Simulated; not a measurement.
Si2W (MoSi2 or CaC2 type, space group No. 139) is relaxed with plane-wave PAW PBE. What lattice parameters of the conventional cell result?

a = 3.229 Å, c = 7.867 Å.

Give the free coordinates with the occupied sites.

In one choice of origin and axes:

```json
[
 {"atom": "Si", "site": "4e", "symmetry": "4mm", "x": "0.0000", "y": "0.0000", "z": "0.3346"},
 {"atom": "W", "site": "2a", "symmetry": "4/mmm", "x": "0.0000", "y": "0.0000", "z": "0.0000"}
]
```

Is it a metal or does it have a gap at this level?

No gap at this level.

Measured, for comparison: a (Å) 3.214 [temperature not stated; as given in Orest Pavlosiuk, Przemysław Wojciech Swatek, Jian-Ping Wang et al., Physical review. B. (2022), arXiv:2202.05362] against 3.229; c (Å) 7.831 [temperature not stated; as given in Orest Pavlosiuk, Przemysław Wojciech Swatek, Jian-Ping Wang et al., Physical review. B. (2022), arXiv:2202.05362] against 7.867. The calculation is for a static lattice.

Space group I4/mmm (MoSi2 or CaC2 type). Symmetry was held in the PBE relaxation. No spin polarisation was allowed. Spin–orbit coupling is left out wherever it is not named.

Potentials: the later of the program's two PAW sets.
